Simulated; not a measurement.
Rock-salt LiBr was calculated with r²SCAN+rVV10 (PAW).

Run with plane-wave cutoff 560 eV, 10×10×10 k mesh, Fermi–Dirac smearing 0.01 eV, scalar-relativistic PAW data made under PBE.

The cell is scaled about its equilibrium volume:

```csv
V (Å³/atom),P (GPa),direct gap at Γ (eV)
18.910,2.12,6.254
19.312,1.33,6.136
19.714,0.63,6.025
20.117,0.00,5.919
20.519,-0.57,5.819
20.921,-1.07,5.724
21.324,-1.53,5.634
```

A straight line through the gaps at Γ against ln V gives a volume deformation potential dE_g(Γ)/d ln V of -5.2 eV: the gap at Γ widens under compression.

Measured, for comparison: band gap 7.6 eV (temperature not stated, no zero-point or thermal correction; as tabulated in Abedi et al. (2022), arXiv:2211.14644).

Spin–orbit coupling is not included.

The program is a first-principles code.
